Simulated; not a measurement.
Rock-salt RbF, treated with PBE0 (PAW).

Settings: plane-wave cutoff 460 eV, 8×8×8 k mesh, Fermi–Dirac smearing 0.01 eV, scalar-relativistic PAW data made under PBE.

Equation-of-state points:

```csv
V (Å³/atom),E − E_lowest (meV/atom),P (GPa)
21.799,5.50,1.595
22.373,1.35,0.749
22.947,0.00,0.022
23.209,0.21,-0.275
23.520,1.07,-0.604
24.094,4.22,-1.142
```

### Question
Fit the third-order Birch–Murnaghan equation and give B0 and B′.

### Answer
V0 = 22.965 Å³/atom, B0 = 26.8 GPa, B′ = 5.0 (fit to the energies at full precision).

Measured, for comparison: bulk modulus 30.1 GPa (4 K, zero-point motion not removed; as tabulated in Doll and Stoll (1998), arXiv:cond-mat/9801031). Computed (rounded) less measured: bulk modulus -11 %.

Static lattice: no zero-point or thermal effects.
